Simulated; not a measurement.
# BSiH (singlet): one geometry, many settings at scale of all distances = 1.772

What do other methods and options give for BSiH (singlet) at this geometry, and how long do they take?

Program: an electronic-structure code, Gaussian basis. Level of theory: the settings change from run to run. These are calculated values, not measurements.

21 further runs of the same task are left out: 18 that didn't finish, 3 set aside as unsound or not needed.

### Step 1. The geometry

The geometry derives from a PBE0/def2-TZVP stationary point (not a proven minimum). All distances are scaled together.

3 atoms, charge 0, spin multiplicity 1.

Atoms are counted from 1 here; the program's logs count them from 0.

No contacts short enough for the rule that draws bonds.

Coordinates:

```xyz
3
BHSi
Si    0.00000    0.00000    2.93931
B     0.00000    0.00000   -0.41889
H     0.00000    0.00000   -2.52042
```

### Step 2. MP2 on UHF/cc-pVDZ

in.yaml reads:

```yaml
crystal:
  periodic: [false, false, false]
  atoms:
    - {symbol: Si, position_ang: [0.000000, 0.000000, 2.939312]}
    - {symbol: B, position_ang: [0.000000, 0.000000, -0.418890]}
    - {symbol: H, position_ang: [0.000000, 0.000000, -2.520422]}
basis:
  gaussian: {orbitals: cc-pVDZ, fitting: {mean_field: def2-universal-jkfit}}
magnetization: {spin_polarized: true, initial_magnetization: 0}
correlation: {method: mp2, electrons: outside_noble_gas}
```

Launch:

```sh
> dft run in.yaml --threads 1 --pin off --events-out ev --progress --plain --max-ram 2393MiB
```

The log of the run:

```text
Functional definition: HF
  name "HF"
  cite "Fock, Z. Phys. 61, 126 (1930) doi:10.1007/BF01340294"
  parent pbe
  exchange = exact_x
  correlation = 0
221 factors; integrals over basis functions are off by at most 5.7e-1 eV
mean field evaluation 1: about -8538.3680 eV, gradient 7.8e0 eV
mean field evaluation 2: about -8539.4739 eV, gradient 2.7e0 eV
mean field evaluation 4: about -8539.6282 eV, gradient 2.1e-1 eV
mean field evaluation 8: about -8539.8496 eV, gradient 1.4e0 eV
mean field evaluation 16: about -8541.1994 eV, gradient 1.4e0 eV
mean field evaluation 32: about -8539.8244 eV, gradient 2.6e0 eV
mean field evaluation 64: about -8541.1766 eV, gradient 3.2e0 eV
mean field evaluation 96: about -8541.3367 eV, gradient 2.3e-2 eV
mean field evaluation 128: about -8541.3367 eV, gradient 1.6e-2 eV
mean field evaluation 160: about -8541.3082 eV, gradient 4.6e-1 eV
mean field evaluation 192: about -8540.6216 eV, gradient 1.7e0 eV
mean field evaluation 224: about -8540.4503 eV, gradient 2.3e0 eV
mean field evaluation 256: about -8539.5312 eV, gradient 2.8e0 eV
mean field -8541.33668955 eV, -313.8883338152 hartree, gradient 2.1e-6 eV, S^2 1.608980; 25 other end points of the search recorded, 0 dependent functions left out
6 core orbitals not correlated: weight in the atoms' cores, before any rotation towards them, 1.000 or more for the frozen orbitals, at most 0.000 for the correlated occupied ones
reference -8541.33668955 eV, -313.8883338152 hartree; 4, 4 occupied and 27, 27 virtual orbitals, 221 factors
second order -2.42164790 eV of doubles, -0.00000000 eV of singles
Total energy: -8543.75833746 eV, -313.9773277341 hartree
```

It took 11 s on 1 thread of Intel Xeon at 2.50GHz, shared host.

From the report: ⟨S²⟩ of the determinant 1.609 (pure singlet: 0.00). The determinant is far from a pure spin state, so its energy mixes those of several spin states (harmless only where they are near-degenerate, as at dissociation).

### Step 3. CASSCF(4,5)/def2-SVP

in.yaml reads:

```yaml
crystal:
  periodic: [false, false, false]
  atoms:
    - {symbol: Si, position_ang: [0.000000, 0.000000, 2.939312]}
    - {symbol: B, position_ang: [0.000000, 0.000000, -0.418890]}
    - {symbol: H, position_ang: [0.000000, 0.000000, -2.520422]}
basis:
  gaussian: {orbitals: def2-SVP}
correlation: {active_space: {window: {electrons: 4, orbitals: 5}}}
scf: {lower_state_search: full}
```

Same command.

The log of the run:

```text
Functional definition: HF
  name "HF"
  cite "Fock, Z. Phys. 61, 126 (1930) doi:10.1007/BF01340294"
  parent pbe
  exchange = exact_x
  correlation = 0
361 factors; integrals over basis functions are off by at most 1.8e-3 eV
mean field evaluation 1: about -8534.9052 eV, gradient 1.1e1 eV
mean field evaluation 2: about -8534.9061 eV, gradient 1.1e1 eV
mean field evaluation 4: about -8536.1202 eV, gradient 1.5e0 eV
mean field evaluation 8: about -8536.1620 eV, gradient 1.5e-3 eV
mean field evaluation 16: about -8536.1340 eV, gradient 1.8e0 eV
mean field evaluation 32: about -8529.0282 eV, gradient 2.4e1 eV
mean field evaluation 64: about -8520.6485 eV, gradient 1.5e1 eV
mean field evaluation 96: about -8518.0789 eV, gradient 1.1e1 eV
mean field -8536.16195228 eV, -313.6981657279 hartree, gradient 6.2e-6 eV, S^2 0.000000; 10 other end points of the search recorded, 0 dependent functions left out
reference -8536.16195228 eV, -313.6981657279 hartree; 10, 10 occupied and 27, 27 virtual orbitals, 361 factors
state -8538.10119050 eV, -313.7694314179 hartree
Total energy: -8538.10119050 eV, -313.7694314179 hartree
```

Run time: 9 s. Hardware: 1 thread of Intel Xeon at 2.50GHz, shared host.

From the report: 100 determinants; active occupations 1.91, 1.83, 0.17, 0.05, 0.04.

### Step 4. HF/6-31G

Edit in.yaml of step 3 so:

```diff
@@ -7,4 +7,5 @@
 basis:
-  gaussian: {orbitals: def2-SVP}
-correlation: {active_space: {window: {electrons: 4, orbitals: 5}}}
-scf: {lower_state_search: full}
+  gaussian: {orbitals: 6-31G}
+magnetization: {spin_polarized: true, initial_magnetization: 0}
+hamiltonian: {xc: hf}
+output: {forces: true, orbitals: {seedname: orbitals}}
```

The command is unchanged.

The log of the run (excerpt; [...] marks lines left out):

```text
Functional definition: HF
  name "HF"
  cite "Fock, Z. Phys. 61, 126 (1930) doi:10.1007/BF01340294"
  parent pbe
[...]
298 factors; integrals over basis functions are off by at most 1.9e-4 eV
[...]
mean field -8540.37464048 eV, -313.8529791638 hartree, gradient 2.5e-6 eV, S^2 2.060284; 13 other end points of the search recorded, 0 dependent functions left out
[...]
reference -8540.37464048 eV, -313.8529791638 hartree; 10, 10 occupied and 14, 14 virtual orbitals, 298 factors
Total energy: -8540.37464048 eV, -313.8529791638 hartree
Atom 0 at     0.000000     0.000000     2.939312 Å, force     0.000000    -0.000000    -0.156616 eV/Å
Atom 1 at     0.000000     0.000000    -0.418890 Å, force    -0.000000     0.000000    -0.603908 eV/Å
Atom 2 at     0.000000     0.000000    -2.520422 Å, force     0.000000    -0.000000     0.760524 eV/Å
Dipole moment:    -0.000000    -0.000000     0.184759 e Å
```

Wall time 4 s (1 thread of Intel Xeon at 2.50GHz, shared host).

From the report: ⟨S²⟩ of the determinant 2.060 (pure singlet: 0.00). The determinant is far from a pure spin state, so its energy mixes those of several spin states (harmless only where they are near-degenerate, as at dissociation).

### Step 5. CCSD(T) on UHF/def2-SVP

Edit in.yaml of step 4 so:

```diff
@@ -7,5 +7,5 @@
 basis:
-  gaussian: {orbitals: 6-31G}
+  gaussian: {orbitals: def2-SVP}
 magnetization: {spin_polarized: true, initial_magnetization: 0}
-hamiltonian: {xc: hf}
-output: {forces: true, orbitals: {seedname: orbitals}}
+correlation: {method: ccsd_t, electrons: outside_noble_gas}
+output: {forces: true}
```

Launched as before.

The log of the run (excerpt; [...] marks lines left out):

```text
Functional definition: HF
  name "HF"
  cite "Fock, Z. Phys. 61, 126 (1930) doi:10.1007/BF01340294"
  parent pbe
[...]
361 factors; integrals over basis functions are off by at most 1.8e-3 eV
[...]
mean field -8537.90145045 eV, -313.7620911065 hartree, gradient 2.3e-6 eV, S^2 2.080102; 42 other end points of the search recorded, 0 dependent functions left out
determinant -8537.90145045 eV, -313.7620911065 hartree, with singles and doubles -8541.27267870 eV, -313.8859814595 hartree
determinant -8537.86651352 eV, -313.7608071981 hartree, with singles and doubles -8541.97982968 eV, -313.9119687790 hartree
determinant -8537.86536178 eV, -313.7607648725 hartree, with singles and doubles -8541.23433288 eV, -313.8845722768 hartree
determinant -8537.73744862 eV, -313.7560641505 hartree, with singles and doubles -8541.07851230 eV, -313.8788459760 hartree
[...]
6 core orbitals not correlated: weight in the atoms' cores, before any rotation towards them, 1.000 or more for the frozen orbitals, at most 0.000 for the correlated occupied ones
reference -8537.47576687 eV, -313.7464475235 hartree; 4, 4 occupied and 27, 27 virtual orbitals, 361 factors
second order -2.94909758 eV of doubles, -0.00000000 eV of singles
cycle   1  -4.57593529 eV  change    2.5e-6 eV  update   1.9e-5
[...]
cycle   5  -4.57593553 eV  change   -1.5e-7 eV  update   9.3e-7
perturbative correction -0.21559809 eV, -0.0079230835 hartree
WARN: the results are in doubt because among natural orbitals the method converges to other amplitudes
[...]
Total energy: -8542.26730048 eV, -313.9225331361 hartree
Atom 0 at     0.000000     0.000000     2.939312 Å, force     0.000000     0.000000    -0.361964 eV/Å
Atom 1 at     0.000000     0.000000    -0.418890 Å, force     0.000000    -0.000000    -1.993931 eV/Å
Atom 2 at     0.000000     0.000000    -2.520422 Å, force    -0.000000     0.000000     2.355894 eV/Å
Dipole moment:     0.000000     0.000000     0.025348 e Å
In doubt: among natural orbitals the method converges to other amplitudes
```

Run time: 50 s. Hardware: 1 thread of Intel Xeon at 2.50GHz, shared host.

From the report: ⟨S²⟩ of the determinant 1.025 (pure singlet: 0.00); correlation -4.7915 eV; T1 0.029; largest double amplitude 0.27. The determinant is far from a pure spin state, so its energy mixes those of several spin states (harmless only where they are near-degenerate, as at dissociation). The program marks this result as in doubt; its last lines say why.

(Continued in part 2 of 2.)
